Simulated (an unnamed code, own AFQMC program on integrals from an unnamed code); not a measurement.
# CH₂Al (quartet): AFQMC on the coupled-cluster ladder at distance Al1–C2 = 3.635 Å, cc-pVDZ, part 2 of 2

unnamed code, Gaussian basis, and an in-house AFQMC program on its integrals; all values are calculated; cc-pVDZ, frozen cores. Earlier steps stand in the parts before.

## (9) CCSDT(Q) on UHF

The input, in.yaml:

```yaml
crystal:
  periodic: [false, false, false]
  atoms:
    - {symbol: Al, position_ang: [0.000000, -0.098265, 1.156277]}
    - {symbol: C, position_ang: [0.000000, 0.061450, -2.475212]}
    - {symbol: H, position_ang: [0.000000, 1.297827, 1.963389]}
    - {symbol: H, position_ang: [0.000000, 0.600369, -3.420931]}
basis:
  gaussian: {orbitals: cc-pVDZ}
magnetization: {spin_polarized: true, initial_magnetization: 3}
correlation: {method: ccsdt_q, electrons: outside_noble_gas}
```

Command:

```bash
> dft run in.yaml --threads 1 --pin off --events-out ev --progress --plain --max-ram 1382MiB
```

Log, shortened:

```text
Functional definition: HF
  name "HF"
  cite "Fock, Z. Phys. 61, 126 (1930) doi:10.1007/BF01340294"
  parent pbe
[...]
752 factors; integrals over basis functions are off by at most 1.8e-7 eV
[...]
mean field -7639.25367050 eV, -280.7373943187 hartree, gradient 2.1e-6 eV, S^2 3.985896; 32 other end points of the search recorded, 0 dependent functions left out
determinant -7639.25367050 eV, -280.7373943187 hartree, with singles and doubles -7643.32589042 eV, -280.8870456406 hartree
determinant -7637.99048389 eV, -280.6909730670 hartree, with singles and doubles -7642.07614869 eV, -280.8411184790 hartree
determinant -7637.95312411 eV, -280.6896001206 hartree, with singles and doubles -7641.99782096 eV, -280.8382399880 hartree
determinant -7637.92821690 eV, -280.6886847975 hartree, with singles and doubles -7642.13119831 eV, -280.8431415152 hartree
[...]
determinant -7635.87715170 eV, -280.6133095416 hartree, with singles and doubles -7640.36978515 eV, -280.7784107758 hartree
determinant -7635.86720322 eV, -280.6129439416 hartree, with singles and doubles -7640.18822590 eV, -280.7717385964 hartree
determinant -7635.78110875 eV, -280.6097800283 hartree, with singles and doubles -7640.31305122 eV, -280.7763258421 hartree
6 core orbitals not correlated: weight in the atoms' cores, before any rotation towards them, 1.000 or more for the frozen orbitals, at most 0.000 for the correlated occupied ones
reference -7639.25367050 eV, -280.7373943187 hartree; 6, 3 occupied and 30, 33 virtual orbitals, 752 factors
second order -2.96375058 eV of doubles, -0.00000000 eV of singles
cycle   1  -3.62110149 eV  change   -6.6e-1 eV  update   8.1e-2
[...]
cycle  33  -4.16497285 eV  change   -3.4e-7 eV  update   8.2e-7
perturbative correction -0.00313588 eV, -0.0001152415 hartree
Total energy: -7643.42177923 eV, -280.8905694892 hartree
```

It took 33 s on 1 thread of Intel Xeon Platinum 8259CL at 2.50GHz (Skylake/Cascade Lake), shared host; peak memory 0.26 GiB.

From the report: ⟨S²⟩ of the determinant 3.986 (pure quartet: 3.75); correlation -4.1681 eV; T1 0.059; largest double amplitude 0.10.

## (10) Phaseless AFQMC, CISD trial on UHF

It reads the integrals that the CCSD(T) run on this determinant wrote.

Command:

```bash
> afqmc ham --method phaseless --trial cisd --walkers 60 --populations 1 --least-time 40 --time-step 0.005 --steps-per-block 50 --equilibration-blocks 40 --max-blocks 300 --target-error 0.00072 --factor-cut 1e-05 --start spin_pure --seed 798 --release-times 0.24,0.51,0.99,1.62,2.4 --release-step 0.03 --release-every 4 --taylor-order 6
```

Log:

```text
orbitals 36  electrons 6 3  factors 247 of 401
reference energy -280.73739308 Eh
CCSD correlation -0.14972336 Eh in 17 cycles, weight of the determinant in the CISD state 0.8313
energy of the start -280.877540 Eh
 block  time / (1/Eh)  mean weight  energy / Eh
     1     0.250  1.0012  -280.880345
     2     0.500  1.0005  -280.881929
     3     0.750  0.9992  -280.882763
     4     1.000  1.0023  -280.885405
     5     1.250  1.0005  -280.885868
     6     1.500  1.0004  -280.886282
     7     1.750  0.9993  -280.887126
     8     2.000  0.9991  -280.888492
     9     2.250  1.0010  -280.889031
    10     2.500  0.9985  -280.889205
    11     2.750  1.0011  -280.887719
    16     4.000  0.9992  -280.890246
    21     5.250  1.0000  -280.891008
    26     6.500  0.9995  -280.889298
    31     7.750  0.9981  -280.895255
    36     9.000  1.0004  -280.890016
    41    10.250  0.9982  -280.887971
    46    11.500  0.9983  -280.891217
    51    12.750  0.9997  -280.893843
    56    14.000  1.0010  -280.889637
    61    15.250  0.9999  -280.890630
    66    16.500  0.9987  -280.889388
    71    17.750  0.9981  -280.890817
    76    19.000  0.9998  -280.888990
    81    20.250  1.0000  -280.892157
    86    21.500  0.9999  -280.891131
    91    22.750  1.0000  -280.887412
    96    24.000  1.0007  -280.889372
   101    25.250  1.0017  -280.890495
   106    26.500  0.9996  -280.887587
   111    27.750  0.9999  -280.891241
   116    29.000  0.9985  -280.886876
   121    30.250  1.0002  -280.886191
   126    31.500  1.0012  -280.889292
   131    32.750  0.9999  -280.894063
   136    34.000  1.0005  -280.888345
   141    35.250  0.9982  -280.888314
   146    36.500  1.0013  -280.896087
   151    37.750  1.0017  -280.889482
   156    39.000  0.9994  -280.889113
   161    40.250  0.9986  -280.891332
   166    41.500  0.9993  -280.893741
   171    42.750  1.0010  -280.892568
   176    44.000  0.9999  -280.890985
   181    45.250  1.0001  -280.893148
   186    46.500  0.9987  -280.895209
   191    47.750  1.0009  -280.892265
   196    49.000  1.0020  -280.888862
blocks merged  error / Eh  count
     1  0.000220  160
     2  0.000260  80
     4  0.000322  40
     8  0.000377  20
    16  0.000495  10
released: time / (1/Eh)  energy / Eh  error  mean overlap
  0.24  -280.889994  0.000419  0.9988
  0.51  -280.890421  0.000655  0.9966
  0.99  -280.890546  0.000409  0.9989
  1.62  -280.891395  0.000460  0.9851
  2.40  -280.892581  0.000731  0.9548
energy -280.890603 +/- 0.000377 Eh
```

Hardware: 1 thread of Intel Xeon Platinum 8259CL at 2.50GHz (Skylake/Cascade Lake), shared host.

Energy -7643.4227 ± 0.0103 eV. The run doesn't count as converged. Caveats: constraint bias not in the error; halves of the run differ. The error still grows with block length (0.0087 to 0.0135 eV), so the bar may be too small.

## (11) Phaseless AFQMC, single-determinant trial on UHF

It reads the integrals that the CCSD(T) run on this determinant wrote.

Command:

```bash
> afqmc ham --method phaseless --trial hf --walkers 120 --populations 1 --least-time 40 --time-step 0.005 --steps-per-block 20 --equilibration-blocks 160 --max-blocks 600 --target-error 0.00216 --factor-cut 1e-05 --start spin_pure --seed 689 --taylor-order 6
```

Log:

```text
orbitals 36  electrons 6 3  factors 247 of 401
reference energy -280.73739308 Eh
CCSD correlation -0.14972336 Eh in 17 cycles, weight of the determinant in the CISD state 0.8313
energy of the start -280.740290 Eh
 block  time / (1/Eh)  mean weight  energy / Eh
     1     0.100  1.0005  -280.764896
     2     0.200  1.0012  -280.788596
     3     0.300  1.0021  -280.809675
     4     0.400  1.0009  -280.824805
     5     0.500  1.0025  -280.833652
     6     0.600  1.0014  -280.837997
     7     0.700  0.9996  -280.850513
     8     0.800  0.9998  -280.854518
     9     0.900  0.9995  -280.859032
    10     1.000  0.9993  -280.853932
    15     1.500  1.0008  -280.868480
    29     2.900  1.0016  -280.870949
    43     4.300  0.9996  -280.874477
    57     5.700  1.0007  -280.902805
    71     7.100  1.0013  -280.941691
    85     8.500  0.9999  -280.883601
    99     9.900  0.9993  -280.869238
   113    11.300  0.9997  -280.912734
   127    12.700  1.0002  -280.891415
   141    14.100  1.0006  -280.870951
   155    15.500  0.9996  -280.897178
   169    16.900  0.9999  -280.886149
   183    18.300  0.9971  -280.887228
   197    19.700  0.9976  -280.885568
   211    21.100  0.9998  -280.903508
   225    22.500  1.0003  -280.906057
   239    23.900  1.0008  -280.886908
   253    25.300  1.0013  -280.900949
   267    26.700  1.0018  -280.892429
   281    28.100  0.9989  -280.891542
   295    29.500  1.0000  -280.878871
   309    30.900  1.0006  -280.884771
   323    32.300  0.9983  -280.890235
   337    33.700  0.9977  -280.904852
   351    35.100  0.9993  -280.890360
   365    36.500  1.0006  -280.894946
   379    37.900  0.9994  -280.897084
   393    39.300  0.9991  -280.876592
   407    40.700  1.0007  -280.888026
   421    42.100  1.0002  -280.905486
   435    43.500  1.0012  -280.878488
   449    44.900  1.0009  -280.881327
   463    46.300  1.0002  -280.874971
   477    47.700  1.0003  -280.885278
   491    49.100  1.0005  -280.902850
   505    50.500  0.9991  -280.887697
   519    51.900  1.0009  -280.899269
   533    53.300  1.0007  -280.885749
   547    54.700  1.0000  -280.900391
blocks merged  error / Eh  count
     1  0.000443  400
     2  0.000591  200
     4  0.000785  100
     8  0.001017  50
    16  0.001155  25
    32  0.001416  12
energy -280.889571 +/- 0.001155 Eh
```

Energy -7643.3946 ± 0.0314 eV. Caveats: constraint bias not in the error. The error still grows with block length (0.0277 to 0.0385 eV), so the bar may be too small.

## (12) AFQMC on the ladder

On the UHF determinant, counted from CCSDT(Q) (a yardstick, not exact):

```
                                                             level  energy (eV)  from CCSDT(Q) (kcal/mol)  statistical error (kcal/mol)
                                                                HF   -7639.2536                    +96.12                                       
                                                               MP2   -7642.2174                    +27.77                                       
                                                              CCSD   -7643.3278                     +2.17                                       
                                                           CCSD(T)   -7643.3940                     +0.64                                       
                                                          CCSDT(Q)   -7643.4218                      0.00                                       
Phaseless AFQMC, single-determinant trial, step 0.005, 120 walkers   -7643.3946                     +0.63                          0.72
```

The functionals' totals stand on their own zeros and serve differences with other points: PBE -7652.931 eV; r2SCAN -7656.971 eV; PBE0 -7653.765 eV; B3LYP -7658.940 eV; wB97M-V -7657.063 eV; B2PLYP -7653.762 eV.

## (13) What came out

What follows sums up all 2 parts.

| quantity | value |
| --- | --- |
| CCSD(T) on UHF from CCSDT(Q) | +0.64 kcal/mol |
| Phaseless AFQMC, single-determinant trial on UHF from CCSDT(Q) | +0.63 ± 0.72 kcal/mol |

**Reading.** Error bars are statistical and leave out the constraint, the time step and what remains of the start.
